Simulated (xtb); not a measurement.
**GFN2-xTB run of C2H4S (thiirane)**

Wanted: a geometry optimisation of C2H4S (thiirane). 

The calculation is run with xtb 6.7.1 later snapshot.

2 further runs of the same task are left out: 2 set aside as unsound or not needed.

**Measured values to compare with.**

From NIST CCCBDB, for the gas: dipole moment 1.85 D; mean polarisability 46.63 bohr³.

The results are compared with them further down.

## Step 1: The structure to begin with

C2H4S: 7 atoms, total charge 0, spin state singlet. SMILES: `C1CS1`. The coordinates come from a PBE0-D4/def2-TZVP relaxation. The run starts from this shape.

Bond lengths: C1–C2 1.478 Å, C1–S3 1.802 Å, C2–S3 1.802 Å, C1–H4 1.084 Å, C1–H5 1.084 Å, C2–H6 1.084 Å, C2–H7 1.084 Å. Some angles: C1–C2–S3 65.8°, C2–C1–S3 65.8°, C1–S3–C2 48.4°, C1–C2–H6 118.1°, C1–C2–H7 118.1°, S3–C2–H6 115.4°, S3–C2–H7 115.4°, C2–C1–H4 118.1°, C2–C1–H5 118.1°, S3–C1–H4 115.4°.

## Step 2: A geometry optimisation at GFN2-xTB

mol.xyz reads:

```xyz
7

C     -0.515770     0.123480    -0.520180
C      0.600760    -0.036080     0.435470
S     -0.898110    -0.923600     0.895080
H     -0.448740    -0.388430    -1.473330
H     -1.032050     1.076250    -0.547280
H      0.855300     0.806520     1.068140
H      1.438610    -0.658150     0.142080
```

Started as:

```console
$ xtb mol.xyz -o vtight --gfn 2 --parallel 1 | tee xtb.out
```

Standard output:

```text
* xtb version 6.7.1
[...]
          :  # basis functions                  22          :
[...]
          :  # electrons                        18          :
[...]
          :  Hamiltonian                  GFN2-xTB          :
[...]
          :  net charge                          0          :
          :  unpaired electrons                  0          :
[...]
   *** convergence criteria satisfied after 10 iterations ***
[...]
   *** GEOMETRY OPTIMIZATION CONVERGED AFTER 5 ITERATIONS ***
[...]
   *** convergence criteria satisfied after 3 iterations ***
[...]
         ::                     SUMMARY                     ::
         :::::::::::::::::::::::::::::::::::::::::::::::::::::
         :: total energy              -9.534965756297 Eh    ::
         :: gradient norm              0.000036907003 Eh/a0 ::
         :: HOMO-LUMO gap              3.685301862984 eV    ::
         ::.................................................::
         :: SCC energy                -9.641844733890 Eh    ::
         :: -> isotropic ES            0.003736322099 Eh    ::
         :: -> anisotropic ES          0.000721684741 Eh    ::
         :: -> anisotropic XC          0.009163975453 Eh    ::
         :: -> dispersion             -0.002870371857 Eh    ::
         :: repulsion energy           0.106878977593 Eh    ::
         :: add. restraining           0.000000000000 Eh    ::
         :: total charge               0.000000000000 e     ::
         :::::::::::::::::::::::::::::::::::::::::::::::::::::
[...]
         9        2.0000           -0.3639080              -9.9024 (HOMO)
        10                         -0.2284756              -6.2171 (LUMO)
[...]
     #   Z          covCN         q      C6AA      α(0)
     1   6          3.800    -0.005    20.662     6.472
     2   6          3.800    -0.005    20.662     6.472
     3  16          1.942    -0.206   149.826    20.602
     4   1          0.925     0.054     2.273     2.358
     5   1          0.925     0.054     2.273     2.358
     6   1          0.925     0.054     2.273     2.358
     7   1          0.925     0.054     2.273     2.358
[...]
molecular dipole:
                 x           y           z       tot (Debye)
 q only:        0.428       0.440      -0.426
   full:        0.614       0.632      -0.612       2.726
molecular quadrupole (traceless):
[...]
          | TOTAL ENERGY               -9.534965756297 Eh   |
          | GRADIENT NORM               0.000036907003 Eh/α |
          | HOMO-LUMO GAP               3.685301862984 eV   |
           -------------------------------------------------
[...]
```

Standard error:

```text
normal termination of xtb
```

Wall time 0.047 s (1 thread of Arm Neoverse N1, shared host).

Steps, from the record of the run:

```tsv
step	energy from the first frame kept (eV)
0	0.0000
1	-0.0029
2	-0.0031
3	-0.0031
4	-0.0031
```

After the run. Bond lengths: C1–C2 1.480 Å, C1–S3 1.799 Å, C2–S3 1.799 Å, C1–H4 1.082 Å, C1–H5 1.082 Å, C2–H6 1.082 Å, C2–H7 1.082 Å. Some angles: C1–C2–S3 65.7°, C2–C1–S3 65.7°, C1–S3–C2 48.6°, C1–C2–H6 118.7°, C1–C2–H7 118.7°, S3–C2–H6 115.0°, S3–C2–H7 115.0°, C2–C1–H4 118.7°, C2–C1–H5 118.7°, S3–C1–H4 115.0°.

## Step 3: What came out

Level: GFN2-xTB.

| quantity | value |
| --- | --- |
| total energy at the end | -9.53497 Eh |
| dipole moment | 2.73 D |
| HOMO energy | -9.90 eV |
| LUMO energy | -6.22 eV |
| HOMO–LUMO gap | 3.69 eV |
| dispersion energy | -7.54 kJ/mol |
| mean polarisability (D4 model) | 43.0 bohr³ |

In words: At the final geometry: Bond lengths: C1–C2 1.480 Å, C1–S3 1.799 Å, C2–S3 1.799 Å, C1–H4 1.082 Å, C1–H5 1.082 Å, C2–H6 1.082 Å, C2–H7 1.082 Å. Some angles: C1–C2–S3 65.7°, C2–C1–S3 65.7°, C1–S3–C2 48.6°, C1–C2–H6 118.7°, C1–C2–H7 118.7°, S3–C2–H6 115.0°, S3–C2–H7 115.0°, C2–C1–H4 118.7°, C2–C1–H5 118.7°, S3–C1–H4 115.0°. The optimisation took 5 steps and changed the energy by -0.003 eV. Experiment gives 1.85 D for the dipole moment (NIST CCCBDB), so the computed value is 0.88 D (47 %) too high. The measured mean polarisability is 46.6 bohr³ (NIST CCCBDB); the computed value is 3.7 bohr³ (8 %) too low.
